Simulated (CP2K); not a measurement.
# C2H8Si (dimethylsilane): BLYP-D3(BJ)/DZVP-MOLOPT-SR-GTH (core potential)

What is the energy change on altering one bond length of C2H8Si (dimethylsilane) at BLYP-D3(BJ)/DZVP-MOLOPT-SR-GTH (core potential)? 

The results are computed with CP2K 2026.2.

**Experimental background.**

NIST CCCBDB quotes, for the gas: dipole moment 0.75 D.

How close the calculation comes is told below.

## 1. The system as given

The species is C2H8Si (11 atoms), meant as a singlet with charge 0. As SMILES, `C[SiH2]C`. The coordinates come from a PBE0-D4/def2-TZVP relaxation.

Bond lengths: C1–Si2 1.872 Å, Si2–C3 1.872 Å, C1–H4 1.092 Å, C1–H5 1.093 Å, C1–H6 1.093 Å, Si2–H7 1.491 Å, Si2–H8 1.491 Å, C3–H9 1.093 Å, C3–H10 1.092 Å, C3–H11 1.093 Å. Some angles: C1–Si2–C3 111.5°, C1–Si2–H7 109.5°, C1–Si2–H8 109.5°, C3–Si2–H7 109.5°, C3–Si2–H8 109.5°, Si2–C1–H4 111.0°, Si2–C1–H5 110.9°, Si2–C1–H6 110.9°, Si2–C3–H9 110.9°, Si2–C3–H10 111.0°.

## 2. The energy at BLYP-D3(BJ)/DZVP-MOLOPT-SR-GTH (core potential)

molecule.xyz

```xyz
11

C     -1.050200     0.967200    -0.661200
Si    -0.309200    -0.653200    -0.087600
C      1.346600    -0.392300     0.745700
H     -2.015800     0.806900    -1.146100
H     -0.391700     1.464600    -1.377800
H     -1.204900     1.644900     0.182100
H     -0.139900    -1.564200    -1.256100
H     -1.245100    -1.319300     0.863300
H      2.058200     0.075200     0.060400
H      1.772600    -1.342000     1.077400
H      1.244800     0.255200     1.620300
```

molecule.inp

```
&GLOBAL
  PROJECT_NAME molecule
  RUN_TYPE ENERGY
  PRINT_LEVEL MEDIUM
&END
&FORCE_EVAL
  METHOD QS
  &DFT
    BASIS_SET_FILE_NAME BASIS_MOLOPT
    POTENTIAL_FILE_NAME GTH_POTENTIALS
    &QS
      METHOD GPW
      EPS_DEFAULT 1.0E-10
    &END
    &MGRID
      CUTOFF 400
      REL_CUTOFF 50
      NGRIDS 4
    &END
    &POISSON
      PERIODIC NONE
      POISSON_SOLVER MULTIPOLE
    &END
    &SCF
      SCF_GUESS ATOMIC
      EPS_SCF 1.0E-06
      MAX_SCF 40
      &OT
        MINIMIZER DIIS
        PRECONDITIONER FULL_ALL
      &END
      &OUTER_SCF
        EPS_SCF 1.0E-06
        MAX_SCF 10
      &END
    &END
    &XC
      &XC_FUNCTIONAL BLYP
      &END
      &VDW_POTENTIAL
        POTENTIAL_TYPE PAIR_POTENTIAL
        &PAIR_POTENTIAL
          TYPE DFTD3(BJ)
          PARAMETER_FILE_NAME dftd3.dat
          REFERENCE_FUNCTIONAL BLYP
          R_CUTOFF 15
        &END
      &END
    &END
    &PRINT
      &MOMENTS
        PERIODIC F
        REFERENCE COM
        MAX_MOMENT 1
      &END
      &MO_CUBES
        NLUMO 3
        NHOMO -1
        WRITE_CUBE F
      &END
      &HIRSHFELD OFF
      &END
    &END
  &END
  &SUBSYS
    &CELL
      ABC 11.1 10.2 10
      PERIODIC NONE
    &END
    &TOPOLOGY
      COORD_FILE_NAME molecule.xyz
      COORD_FILE_FORMAT XYZ
      &CENTER_COORDINATES
      &END
    &END
    &KIND C
      BASIS_SET DZVP-MOLOPT-SR-GTH-q4
      POTENTIAL GTH-BLYP-q4
    &END
    &KIND Si
      BASIS_SET DZVP-MOLOPT-SR-GTH-q4
      POTENTIAL GTH-BLYP-q4
    &END
    &KIND H
      BASIS_SET DZVP-MOLOPT-SR-GTH-q1
      POTENTIAL GTH-BLYP-q1
    &END
  &END
&END
```

Command:

```bash
$ OMP_NUM_THREADS=1 cp2k.psmp -i molecule.inp -o molecule.out
```

Log:

```text
CP2K| version string:                                       CP2K version 2026.2
[...]
 GLOBAL| Method name                                                        CP2K
[...]
 GLOBAL| Run type                                                         ENERGY
[...]
 DFT| Spin restricted Kohn-Sham (RKS) calculation                            RKS
 DFT| Multiplicity                                                             1
[...]
 DFT| Charge                                                                   0
[...]
 FUNCTIONAL| BECKE88:
 FUNCTIONAL| LYP:
[...]
 QS| Method:                                                                 GPW
[...]
 QS| Density cutoff [a.u.]:                                                200.0
[...]
 QS| Relative density cutoff [a.u.]:                                        25.0
[...]
                             - Atoms:                                         11
[...]
                             - Spherical basis functions:                     79
[...]
 Number of electrons:                                                         20
[...]
     1 OT DIIS     0.15E+00    2.1     0.18765750       -18.3534530242 -1.84E+01
[...]
    18 OT DIIS     0.15E+00    2.0     0.00000097       -19.9987213693 -8.47E-11
  *** SCF run converged in    18 steps ***
[...]
  Overlap energy of the core charge distribution:               0.00000171735809
  Self energy of the core charge distribution:                -48.24376221457086
  Core Hamiltonian energy:                                     14.70571130570997
  Hartree energy:                                              21.07192714422876
  Exchange-correlation energy:                                 -7.51774516705480
  Dispersion energy:                                           -0.01485415498044
  Total energy:                                               -19.99872136930927
[...]
                     Mulliken Population Analysis
 #  Atom  Element  Kind  Atomic population                           Net charge
       1     C        1          4.377355                             -0.377355
       2     Si       2          3.700718                              0.299282
       3     C        1          4.377386                             -0.377386
       4     H        3          0.931973                              0.068027
       5     H        3          0.930760                              0.069240
       6     H        3          0.930761                              0.069239
       7     H        3          0.978790                              0.021210
       8     H        3          0.978812                              0.021188
       9     H        3          0.930771                              0.069229
      10     H        3          0.931923                              0.068077
      11     H        3          0.930752                              0.069248
 # Total charge                             20.000000                  0.000000
[...]
  Dipole moment [Debye]
    X=  0.2660594E+00 Y=  0.5491736E+00 Z=  0.7560202E-01  Total=      0.6148942
[...]
 HOMO - LUMO gap [eV] :    8.554690
 ENERGY| Total FORCE_EVAL ( QS ) energy [hartree]            -19.998721369309269
[...]
```

Run time: 42 s. Hardware: 1 thread of Intel Xeon Platinum 8259CL at 2.50GHz (Skylake/Cascade Lake), shared host; peak memory 0.93 GiB.

## 3. The distorted shape

mol.inp

```
&GLOBAL
 PROJECT mol
 RUN_TYPE ENERGY
 PRINT_LEVEL MEDIUM
&END

&FORCE_EVAL
 METHOD QS
 &DFT
  BASIS_SET_FILE_NAME BASIS_MOLOPT
  POTENTIAL_FILE_NAME GTH_POTENTIALS
  &QS
   METHOD GPW
   EPS_DEFAULT 1.0E-10
  &END
  &MGRID
   CUTOFF 400
   REL_CUTOFF 50
   NGRIDS 4
  &END
  &POISSON
   PERIODIC NONE
   POISSON_SOLVER MULTIPOLE
  &END
  &SCF
   SCF_GUESS ATOMIC
   EPS_SCF 1.0E-06
   MAX_SCF 80
   ADDED_MOS 5
   &DIAGONALIZATION
    ALGORITHM STANDARD
   &END
   &MIXING
    METHOD DIRECT_P_MIXING
    ALPHA 0.4
   &END
  &END
  &XC
   &XC_FUNCTIONAL BLYP
   &END
   &VDW_POTENTIAL
    POTENTIAL_TYPE PAIR_POTENTIAL
    &PAIR_POTENTIAL
     TYPE DFTD3(BJ)
     PARAMETER_FILE_NAME dftd3.dat
     REFERENCE_FUNCTIONAL BLYP
     R_CUTOFF 15
    &END
   &END
  &END
  &PRINT
   &MOMENTS
    PERIODIC F
    REFERENCE COM
    MAX_MOMENT 1
   &END
   &MO ON
    ENERGIES T
    OCCUPATION_NUMBERS T
    NDIGITS 6
    &EACH
     QS_SCF 0
    &END
    ADD_LAST NUMERIC
   &END
   &HIRSHFELD OFF
   &END
  &END
 &END
 &SUBSYS
  &CELL
   ABC 11.1 10.8 10
   PERIODIC NONE
  &END
  &COORD
   UNIT bohr
   C     -1.7507084     0.8031695    -2.5244228
   Si    -0.3504214    -2.2589427    -1.4404759
   C      2.7785872    -1.7659132     0.1342329
   H     -3.5754280     0.5002464    -3.4407510
   H     -0.5063238     1.7431193    -3.8786005
   H     -2.2769310     3.1084105     0.3441191
   H     -0.0304907    -3.9804832    -3.6486208
   H     -2.1190160    -3.5176893     0.3564647
   H      4.1233163    -0.8824662    -1.1607964
   H      3.5836105    -3.5605861     0.7610551
   H      2.5862130    -0.5423155     1.7869874
  &END
  &TOPOLOGY
   &CENTER_COORDINATES
   &END
  &END
  &KIND C
   BASIS_SET DZVP-MOLOPT-SR-GTH-q4
   POTENTIAL GTH-BLYP-q4
  &END
  &KIND Si
   BASIS_SET DZVP-MOLOPT-SR-GTH-q4
   POTENTIAL GTH-BLYP-q4
  &END
  &KIND H
   BASIS_SET DZVP-MOLOPT-SR-GTH-q1
   POTENTIAL GTH-BLYP-q1
  &END
 &END
&END
```

Command:

```bash
$ OMP_NUM_THREADS=1 cp2k.psmp -i mol.inp -o mol.out
```

Log (excerpt; [...] marks lines left out):

```text
CP2K| version string:                                       CP2K version 2026.2
[...]
 GLOBAL| Method name                                                        CP2K
[...]
 GLOBAL| Run type                                                         ENERGY
[...]
 DFT| Spin restricted Kohn-Sham (RKS) calculation                            RKS
 DFT| Multiplicity                                                             1
[...]
 DFT| Charge                                                                   0
[...]
 FUNCTIONAL| BECKE88:
 FUNCTIONAL| LYP:
[...]
 QS| Method:                                                                 GPW
[...]
 QS| Density cutoff [a.u.]:                                                200.0
[...]
 QS| Relative density cutoff [a.u.]:                                        25.0
[...]
                             - Atoms:                                         11
[...]
                             - Spherical basis functions:                     79
[...]
 Number of electrons:                                                         20
[...]
     1 P_Mix/Diag. 0.40E+00    2.0     1.25548166       -18.6658567518 -1.87E+01
[...]
    16 DIIS/Diag.  0.14E-06    2.4     0.00000011       -19.8679240359 -2.47E-12
  *** SCF run converged in    16 steps ***
[...]
  Overlap energy of the core charge distribution:               0.00000143491776
  Self energy of the core charge distribution:                -48.24376221457086
  Core Hamiltonian energy:                                     14.45805094949428
  Hartree energy:                                              21.32290812189236
  Exchange-correlation energy:                                 -7.38922125010650
  Dispersion energy:                                           -0.01590107752787
  Total energy:                                               -19.86792403590081
[...]
                     Mulliken Population Analysis
 #  Atom  Element  Kind  Atomic population                           Net charge
       1     C        1          4.364478                             -0.364478
       2     Si       2          3.758263                              0.241737
       3     C        1          4.376137                             -0.376137
[...]
  Dipole moment [Debye]
    X=  0.2542507E+00 Y=  0.5595759E+00 Z=  0.1163046E+00  Total=      0.6255361
 ENERGY| Total FORCE_EVAL ( QS ) energy [hartree]            -19.867924035900813
[...]
```

Run time: 41 s. Hardware: 1 thread of Intel Xeon Platinum 8259CL at 2.50GHz (Skylake/Cascade Lake), shared host; peak memory 0.99 GiB.

## 4. Summary of results

Level: BLYP-D3(BJ)/DZVP-MOLOPT-SR-GTH (core potential).

| quantity | value |
| --- | --- |
| first shape: total energy | -19.99872 Eh |
| first shape: dipole moment | 0.61 D |
| first shape: HOMO energy | -7.28 eV |
| first shape: LUMO energy | 1.28 eV |
| first shape: HOMO–LUMO gap | 8.55 eV |
| first shape: dispersion energy | -39.00 kJ/mol |
| distorted shape: total energy | -19.86792 Eh |
| distorted shape: dipole moment | 0.63 D |
| distorted shape: HOMO energy | -6.27 eV |
| distorted shape: LUMO energy | -1.78 eV |
| distorted shape: HOMO–LUMO gap | 4.49 eV |
| distorted shape: dispersion energy | -41.75 kJ/mol |
| energy change with the C1–H6 bond stretched from 1.093 to 1.967 Å | 3.559 eV |

With the C1–H6 bond stretched from 1.093 to 1.967 Å the energy rises by 3.56 eV (82 kcal/mol). The first shape isn't relaxed at this level, so the change isn't measured from a minimum. A restricted reference can't describe the breaking bond well at this length. The measured dipole moment is 0.75 D (NIST CCCBDB); the computed value is 0.14 D (18 %) too low.
